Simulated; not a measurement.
Results of PBE0 (plane waves, PAW) for black phosphorus.

Run with plane-wave cutoff 500 eV, 8×8×6 k mesh (along the axes of the cell as run), Fermi–Dirac smearing 0.05 eV, scalar-relativistic PAW data made under PBE.

Cell (relaxed with r²SCAN):

```xyz
4
Lattice="1.6493 -5.5120 0.0000 1.6493 5.5120 0.0000 0.0000 0.0000 4.5567" Properties=species:S:1:pos:R:3 pbc="T T T"
P      1.6493     1.0518     4.1535
P      1.6493    -1.0518     0.4032
P      1.6493     4.4601     1.8751
P      1.6493    -4.4601     2.6815
```

Problem. Predict the band gap.

Solution. 
* **band gap**: 1.29 eV (on the SCF k mesh)

Measured, for comparison: band gap 0.35 eV (temperature not stated, no zero-point or thermal correction; as tabulated in Das et al. (2018), arXiv:1807.05623). Computed (rounded) less measured: band gap +0.94 eV.

Note: the cell comes from a level without a dispersion term, which matters for the spacing of layers, chains or molecules; cell and atoms aren't relaxed at this level (largest force component 0.16 eV/Å, pressure -1.0 GPa).

Computed values are for the static lattice.
